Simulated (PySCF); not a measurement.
# F2 at other levels of theory, part 3 of 3

PySCF 2.14.0; each run moves one setting of the base script, with the edits that it forces. Earlier steps stand in the parts before.

## Step 5: CCSD(T)

Run 3 changes step after the SCF: analyze → ccsd(t).

input.py

```python
from pyscf import gto, scf, cc

mol = gto.M(
    atom='F 0 0 0; F 0 0 1.23',
    basis='crenbl',
    ecp={'F': 'crenbl'},
    charge=0,
    spin=0,
    verbose=4,
)
mf = scf.RHF(mol)
mf.kernel()
mycc = cc.CCSD(mf)
mycc.kernel()
mycc.ccsd_t()
mf.dip_moment()
print('orbital energies (hartree):', mf.mo_energy[..., max(0, mol.nelec[1]-3):mol.nelec[0]+3].round(4))
```

The run is started by

```bash
python input.py
```

The log of the run:

```text
PySCF version 2.14.0

[INPUT] verbose = 4
[INPUT] num. atoms = 2
[INPUT] num. electrons = 14
[INPUT] charge = 0
[INPUT] spin (= nelec alpha-beta = 2S) = 0
[INPUT] symmetry False subgroup None
[INPUT] Mole.unit = angstrom
[INPUT] Symbol           X                Y                Z      unit          X                Y                Z       unit  Magmom
[INPUT]  1 F      0.000000000000   0.000000000000   0.000000000000 AA    0.000000000000   0.000000000000   0.000000000000 Bohr   0.0
[INPUT]  2 F      0.000000000000   0.000000000000   1.230000000000 AA    0.000000000000   0.000000000000   2.324363133215 Bohr   0.0

nuclear repulsion = 21.0810433618537
number of shells = 16
number of NR pGTOs = 32
number of NR cGTOs = 32
basis = crenbl
ecp = {'F': 'crenbl'}

******** <class 'pyscf.scf.hf.RHF'> ********
method = RHF
initial guess = minao
damping factor = 0
level_shift factor = 0
DIIS = <class 'pyscf.scf.diis.CDIIS'>
diis_start_cycle = 1
diis_space = 8
diis_damp = 0
SCF conv_tol = 1e-09
SCF conv_tol_grad = None
SCF max_cycles = 50
direct_scf = True
direct_scf_tol = 1e-13
Set gradient conv threshold to 3.16228e-05
Initial guess from minao.
init E= -36.0643540726959
  HOMO = -0.490654285837854  LUMO = -0.0209391306986553  gap/eV = 12.78160
cycle= 1 E= -47.544306807858  delta_E= -11.5  |g|= 0.63  |ddm|= 1.58
  HOMO = -0.673012530091935  LUMO = 0.202110667762547  gap/eV = 23.81332
cycle= 2 E= -47.5729832972722  delta_E= -0.0287  |g|= 0.106  |ddm|= 0.335
  HOMO = -0.623540430418854  LUMO = 0.263147318479889  gap/eV = 24.12800
cycle= 3 E= -47.5748025903403  delta_E= -0.00182  |g|= 0.034  |ddm|= 0.0752
  HOMO = -0.635320083412316  LUMO = 0.250673425109524  gap/eV = 24.10911
cycle= 4 E= -47.5749811550932  delta_E= -0.000179  |g|= 0.00565  |ddm|= 0.0183
  HOMO = -0.63465744545998  LUMO = 0.251311390154151  gap/eV = 24.10844
cycle= 5 E= -47.5749902816841  delta_E= -9.13e-06  |g|= 0.000184  |ddm|= 0.00529
  HOMO = -0.634716908003591  LUMO = 0.251236492481176  gap/eV = 24.10802
cycle= 6 E= -47.5749902899536  delta_E= -8.27e-09  |g|= 2.68e-05  |ddm|= 0.000332
  HOMO = -0.634711273746946  LUMO = 0.25124565671906  gap/eV = 24.10812
cycle= 7 E= -47.5749902901447  delta_E= -1.91e-10  |g|= 1.98e-06  |ddm|= 4.29e-05
  HOMO = -0.634711795332699  LUMO = 0.251245230929728  gap/eV = 24.10812
Extra cycle  E= -47.5749902901455  delta_E= -7.96e-13  |g|= 5.19e-07  |ddm|= 1.51e-06
converged SCF energy = -47.5749902901455

******** <class 'pyscf.cc.ccsd.CCSD'> ********
CC2 = 0
CCSD nocc = 7, nmo = 32
max_cycle = 50
direct = 0
conv_tol = 1e-07
conv_tol_normt = 1e-05
diis_space = 6
diis_start_cycle = 0
diis_start_energy_diff = 1e+09
Init t2, MP2 energy = -47.8442675674974  E_corr(MP2) -0.269277277352
Init E_corr(CCSD) = -0.269277277352047
cycle = 1  E_corr(CCSD) = -0.263678351785773  dE = 0.00559892557  norm(t1,t2) = 0.0337499
cycle = 2  E_corr(CCSD) = -0.27182634872999  dE = -0.00814799694  norm(t1,t2) = 0.0129115
cycle = 3  E_corr(CCSD) = -0.273135019982681  dE = -0.00130867125  norm(t1,t2) = 0.00492199
cycle = 4  E_corr(CCSD) = -0.273917438357257  dE = -0.000782418375  norm(t1,t2) = 0.00159001
cycle = 5  E_corr(CCSD) = -0.273870141640973  dE = 4.72967163e-05  norm(t1,t2) = 0.000514494
cycle = 6  E_corr(CCSD) = -0.273846286820233  dE = 2.38548207e-05  norm(t1,t2) = 0.000159674
cycle = 7  E_corr(CCSD) = -0.27385526719537  dE = -8.98037514e-06  norm(t1,t2) = 5.09115e-05
cycle = 8  E_corr(CCSD) = -0.273853756951776  dE = 1.51024359e-06  norm(t1,t2) = 8.10654e-06
cycle = 9  E_corr(CCSD) = -0.273854098870889  dE = -3.41919113e-07  norm(t1,t2) = 2.00645e-06
cycle = 10  E_corr(CCSD) = -0.273854070846538  dE = 2.80243506e-08  norm(t1,t2) = 3.51251e-07
CCSD converged
E(CCSD) = -47.84884436099199  E_corr = -0.273854070846538
CCSD(T) correction = -0.00654713991920025
Dipole moment(X, Y, Z, Debye): -0.00000,  0.00000, -0.00000
orbital energies (hartree): [-0.8135 -0.6347 -0.6347  0.2512  0.6126  0.8195]
```

Run time: 1.4 s. Hardware: 1 thread, shared host.

Result: E(SCF) = -47.574990 Eh (no change), 7 cycles, E(CCSD) − E(SCF) = -0.27385 Eh, (T) = -0.00655 Eh, μ = 0.00 D (of the SCF density).

## Step 6: Bp86 (RKS)

Run 4 changes functional: none (Hartree–Fock) → bp86; SCF type: RHF → RKS.

input.py

```python
from pyscf import gto, dft

mol = gto.M(
    atom='F 0 0 0; F 0 0 1.23',
    basis='crenbl',
    ecp={'F': 'crenbl'},
    charge=0,
    spin=0,
    verbose=4,
)
mf = dft.RKS(mol, xc='bp86')
mf.kernel()
mf.mulliken_pop()
mf.dip_moment()
print('orbital energies (hartree):', mf.mo_energy[..., max(0, mol.nelec[1]-3):mol.nelec[0]+3].round(4))
```

The run is started by

```bash
python input.py
```

The log of the run:

```text
PySCF version 2.14.0

[INPUT] verbose = 4
[INPUT] num. atoms = 2
[INPUT] num. electrons = 14
[INPUT] charge = 0
[INPUT] spin (= nelec alpha-beta = 2S) = 0
[INPUT] symmetry False subgroup None
[INPUT] Mole.unit = angstrom
[INPUT] Symbol           X                Y                Z      unit          X                Y                Z       unit  Magmom
[INPUT]  1 F      0.000000000000   0.000000000000   0.000000000000 AA    0.000000000000   0.000000000000   0.000000000000 Bohr   0.0
[INPUT]  2 F      0.000000000000   0.000000000000   1.230000000000 AA    0.000000000000   0.000000000000   2.324363133215 Bohr   0.0

nuclear repulsion = 21.0810433618537
number of shells = 16
number of NR pGTOs = 32
number of NR cGTOs = 32
basis = crenbl
ecp = {'F': 'crenbl'}

******** <class 'pyscf.dft.rks.RKS'> ********
method = RKS
initial guess = minao
damping factor = 0
level_shift factor = 0
DIIS = <class 'pyscf.scf.diis.CDIIS'>
diis_start_cycle = 1
diis_space = 8
diis_damp = 0
SCF conv_tol = 1e-09
SCF conv_tol_grad = None
SCF max_cycles = 50
direct_scf = True
direct_scf_tol = 1e-13
XC library pyscf.dft.libxc version 7.0.0
    S. Lehtola, C. Steigemann, M. J.T. Oliveira, and M. A.L. Marques.,  SoftwareX 7, 1–5 (2018)
XC functionals = bp86
    A. D. Becke.,  Phys. Rev. A 38, 3098 (1988)
    J. P. Perdew.,  Phys. Rev. B 33, 8822 (1986)
radial grids:
    Treutler-Ahlrichs [JCP 102, 346 (1995); DOI:10.1063/1.469408] (M4) radial grids

becke partition: Becke, JCP 88, 2547 (1988); DOI:10.1063/1.454033
pruning grids: <function nwchem_prune>
grids dens level: 3
symmetrized grids: False
atomic radii adjust function: <function treutler_atomic_radii_adjust>
small_rho_cutoff = 0
Set gradient conv threshold to 3.16228e-05
Initial guess from minao.
tot grids = 28528
init E= -36.9651055447583
  HOMO = -0.375552284807589  LUMO = -0.076043433746912  gap/eV = 8.15005
cycle= 1 E= -48.2470058252904  delta_E= -11.3  |g|= 0.316  |ddm|=  1.5
  HOMO = -0.278959187506326  LUMO = -0.031938466408882  gap/eV = 6.72178
cycle= 2 E= -48.2559190744487  delta_E= -0.00891  |g|= 0.234  |ddm|= 0.325
  HOMO = -0.324262593127121  LUMO = -0.076462043027218  gap/eV = 6.74300
cycle= 3 E= -48.2630363129655  delta_E= -0.00712  |g|= 0.0426  |ddm|= 0.135
  HOMO = -0.315808360718223  LUMO = -0.0651007794878284  gap/eV = 6.82210
cycle= 4 E= -48.2633404776796  delta_E= -0.000304  |g|= 0.00334  |ddm|= 0.026
  HOMO = -0.316206609715854  LUMO = -0.0657152100405425  gap/eV = 6.81622
cycle= 5 E= -48.2633436188854  delta_E= -3.14e-06  |g|= 0.000114  |ddm|= 0.00314
  HOMO = -0.316235853492721  LUMO = -0.065745249177904  gap/eV = 6.81620
cycle= 6 E= -48.2633436208013  delta_E= -1.92e-09  |g|= 2.8e-06  |ddm|= 7.08e-05
  HOMO = -0.316235180947304  LUMO = -0.0657445344456253  gap/eV = 6.81620
cycle= 7 E= -48.2633436208024  delta_E= -1.08e-12  |g|= 1.11e-08  |ddm|= 1.35e-06
  HOMO = -0.316235179973881  LUMO = -0.0657445315679952  gap/eV = 6.81620
Extra cycle  E= -48.2633436208022  delta_E= 1.71e-13  |g|= 6.6e-09  |ddm|= 7.37e-09
converged SCF energy = -48.2633436208022
 ** Mulliken pop  **
pop of  0 F 2s           -0.05932
pop of  0 F 3s            1.00023
pop of  0 F 4s            0.56232
pop of  0 F 5s            0.48740
pop of  0 F 2px           0.04310
pop of  0 F 2py           0.04310
pop of  0 F 2pz           0.02074
pop of  0 F 3px           0.43484
pop of  0 F 3py           0.43484
pop of  0 F 3pz           0.21469
pop of  0 F 4px           0.94406
pop of  0 F 4py           0.94406
pop of  0 F 4pz           0.58067
pop of  0 F 5px           0.57799
pop of  0 F 5py           0.57799
pop of  0 F 5pz           0.19326
pop of  1 F 2s           -0.05932
pop of  1 F 3s            1.00023
pop of  1 F 4s            0.56232
pop of  1 F 5s            0.48740
pop of  1 F 2px           0.04310
pop of  1 F 2py           0.04310
pop of  1 F 2pz           0.02074
pop of  1 F 3px           0.43484
pop of  1 F 3py           0.43484
pop of  1 F 3pz           0.21469
pop of  1 F 4px           0.94406
pop of  1 F 4py           0.94406
pop of  1 F 4pz           0.58067
pop of  1 F 5px           0.57799
pop of  1 F 5py           0.57799
pop of  1 F 5pz           0.19326
 ** Mulliken atomic charges  **
charge of    0F =     -0.00000
charge of    1F =      0.00000
Dipole moment(X, Y, Z, Debye):  0.00000,  0.00000,  0.00000
orbital energies (hartree): [-0.5222 -0.3162 -0.3162 -0.0657  0.4015  0.5736]
```

It took 1.2 s on 1 thread, shared host.

Outcome: E(SCF) = -48.263344 Eh, 7 cycles, μ = 0.00 D.

## Step 7: Side by side

This closing draws on all 3 parts.

| run | E(SCF) (hartree) | from base (eV) | cycles | gap (eV) | after the SCF |
| --- | --- | --- | --- | --- | --- |
| base | -47.574990 | 0 | 7 | 24.11 | n/a |
| MP2 | -47.574990 | 0.0000 | 7 | 24.11 | MP2 correlation -7.327 eV |
| geometry optimisation | -47.574990 | 0.0000 | 7 | 24.11 | bond 1.378 Å, -0.707 eV |
| CCSD(T) | -47.574990 | 0.0000 | 7 | 24.11 | CCSD(T) correlation -7.630 eV |
| bp86 (RKS) | -48.263344 | not comparable | 7 | 6.82 | n/a |

SCF columns refer to the geometry typed in the script.

Wall time on 1 thread, shared host, start-up included: base 0.86 s; MP2 0.98 s; geometry optimisation 1.9 s; CCSD(T) 1.4 s; bp86 (RKS) 1.2 s.

**Reading.** On the same reference and core, CCSD(T) gains 7.63 eV in 1.4 s; MP2 reaches 96 % of that in 0.98 s. A lower total energy from another functional means nothing by itself.
